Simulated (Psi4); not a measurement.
**SF2 (SMILES FSF): HF/3-21G**

Aim: the vertical singlet–triplet gap of SF2 at HF/3-21G, from 2 runs. 

The results are computed with Psi4 1.11.

**The experiment to reproduce.**

NIST CCCBDB quotes, for the gas: dipole moment 1.05 D.

The runs below are set against these values where they give the same quantity.

## (1) The system as given

The species is SF2 (3 atoms), meant as a singlet with charge 0. SMILES: `FSF`. The shape is that of a PBE0-D4/def2-TZVP optimisation.

Bond lengths: F1–S2 1.590 Å, S2–F3 1.590 Å. Angles: F1–S2–F3 98.6°.

## (2) The energy at HF/3-21G

The input, job.py:

```python
import psi4

psi4.set_memory(2200000000)
psi4.set_num_threads(1)
psi4.core.set_output_file('f2s.out', False)

geom = psi4.geometry("""
0 1
F
S 1 1.590365
F 2 1.59036 1 98.62365
units angstrom
symmetry c1
no_reorient
no_com
""")

psi4.set_options(dict(basis='3-21G', reference='rhf', puream=True, e_convergence=1e-09, d_convergence=1e-08, scf_type='pk'))

e_tot, wfn = psi4.energy('hf', molecule=geom, return_wfn=True)
print(f'hf energy: {e_tot:.10f} Eh')
```

Command:

```
$ python job.py
```

f2s.out:

```text
[...]
  Running in c1 symmetry.
[...]
  Nuclear repulsion =  113.601138216877061
[...]
  Multiplicity = 1
[...]
  Nalpha       = 17
  Nbeta        = 17
[...]
    Number of basis functions: 31
[...]
   @RHF iter   1:  -593.23301704188543   -4.16313e-01   9.43410e-03 ADIIS/DIIS
[...]
   @RHF iter  10:  -593.27825416953442   -4.20641e-12   7.44117e-09 DIIS
[...]
    Orbital Energies [Eh]
    ---------------------
    Doubly Occupied:
       1A    -91.466607     2A    -26.193090     3A    -26.192462
       4A     -9.057099     5A     -6.731180     6A     -6.729216
       7A     -6.725473     8A     -1.655816     9A     -1.605973
      10A     -0.973618    11A     -0.726208    12A     -0.724412
      13A     -0.716564    14A     -0.673910    15A     -0.637286
      16A     -0.573289    17A     -0.400803
[...]
  @RHF Final Energy:  -593.27825416953442
   => Energetics <=
    Nuclear Repulsion Energy =            113.6011382168770609
    One-Electron Energy =               -1050.1927691253349622
    Two-Electron Energy =                 343.3133767389234663
    Total Energy =                       -593.2782541695344207
[...]
 Multipole Moments:
 ------------------------------------------------------------------------------------
     Multipole            Electronic (a.u.)      Nuclear  (a.u.)        Total (a.u.)
 ------------------------------------------------------------------------------------
 L = 1.  Multiply by 2.5417464519 to convert [e a0] to [Debye]
 Dipole X            :          0.1148661           -0.6890614           -0.5741953
 Dipole Y            :          0.0987543           -0.5924411           -0.4936869
 Dipole Z            :         -0.0000000            0.0000000           -0.0000000
 Magnitude           :                                                    0.7572496
[...]
```

On the terminal:

```text
hf energy: -593.2782541695 Eh
```

Run time: 2.7 s. Hardware: 1 thread of Intel Xeon at 2.50GHz (Skylake/Cascade Lake), shared host; peak memory 0.18 GiB.

## (3) The triplet: energy and forces at UHF/3-21G

The input, calc.dat:

```
memory 2.2 GB

molecule molecule1 {
  0 3
  F      0.440140     1.116450     0.365400
  S     -0.601990     0.126530    -0.315250
  F      0.161840    -1.242970    -0.050150
  symmetry c1
  no_reorient
  no_com
}

set reference uhf
set puream true
set e_convergence 1e-09
set d_convergence 1e-08
set scf_type pk
set maxiter 100

E, wfn = gradient('scf/3-21G', return_wfn=True)
```

Command:

```
$ psi4 calc.dat calc.out -n 1
```

calc.out:

```text
[...]
  Running in c1 symmetry.
[...]
  Nuclear repulsion =  113.601141047721853
[...]
  Multiplicity = 3
[...]
  Nalpha       = 18
  Nbeta        = 16
[...]
    Number of basis functions: 31
[...]
   @UHF iter   1:  -593.08989710644494   -2.73193e-01   1.03478e-02 ADIIS/DIIS
[...]
   @UHF iter  16:  -593.14568085293479   -1.59162e-12   9.19054e-09 DIIS
[...]
   @S^2 Observed:                2.023511889E+00
[...]
    Orbital Energies [Eh]
    ---------------------
    Alpha Occupied:
       1A    -91.498703     2A    -26.178816     3A    -26.178194
       4A     -9.089153     5A     -6.774013     6A     -6.769769
       7A     -6.752920     8A     -1.673839     9A     -1.621568
      10A     -1.037398    11A     -0.785058    12A     -0.746759
      13A     -0.713525    14A     -0.678891    15A     -0.641666
      16A     -0.623841    17A     -0.477831    18A     -0.264710
    Alpha Virtual:
      19A      0.132720    20A      0.517079    21A      0.590099
      22A      0.627269    23A      0.649709    24A      2.154017
      25A      2.167766    26A      2.242061    27A      2.295088
[...]
  @UHF Final Energy:  -593.14568085293479
   => Energetics <=
    Nuclear Repulsion Energy =            113.6011410477218533
    One-Electron Energy =               -1050.0096966439825792
    Two-Electron Energy =                 343.2628747433260514
    Total Energy =                       -593.1456808529346745
  UHF NO Occupations:
  HONO-2 :   16  A 1.9896480
  HONO-1 :   17  A 1.0000000
[...]
 Multipole Moments:
 ------------------------------------------------------------------------------------
     Multipole            Electronic (a.u.)      Nuclear  (a.u.)        Total (a.u.)
 ------------------------------------------------------------------------------------
 L = 1.  Multiply by 2.5417464519 to convert [e a0] to [Debye]
 Dipole X            :          7.3786385           -7.9633437           -0.5847052
 Dipole Y            :         -1.5510427            1.6739194            0.1228767
 Dipole Z            :          3.8639511           -4.1701531           -0.3062020
 Magnitude           :                                                    0.6713707
[...]
  -Total Gradient:
     Atom            X                  Y                   Z
    ------   -----------------  -----------------  -----------------
       1       -0.100457713236    -0.021377375965    -0.057349518647
       2        0.191128744949    -0.040163590613     0.100091731403
       3       -0.090671031710     0.061540966575    -0.042742212756
[...]
```

Run time: 4.5 s. Hardware: 1 thread of Intel Xeon at 2.50GHz (Skylake/Cascade Lake), shared host; peak memory 0.18 GiB.

## (4) Summary of results

At HF/3-21G:

```
                                        quantity          value
                           singlet: total energy  -593.27825 Eh
                          singlet: dipole moment         1.92 D
                            singlet: HOMO energy      -10.91 eV
                            singlet: LUMO energy        3.37 eV
                          singlet: HOMO–LUMO gap       14.28 eV
                           triplet: total energy  -593.14568 Eh
                          triplet: dipole moment         1.71 D
     triplet: HOMO energy (highest over α and β)       -7.20 eV
      triplet: LUMO energy (lowest over α and β)       -0.12 eV
                                   triplet: ⟨S²⟩          2.024
               triplet: largest force on an atom    11.285 eV/Å
vertical energy of the triplet above the singlet       3.608 eV
```

At this shape the triplet lies 3.61 eV (83 kcal/mol) above the singlet. At HF/3-21G: Experiment gives 1.05 D for the dipole moment (NIST CCCBDB), so the computed value is 0.87 D (83 %) too high.
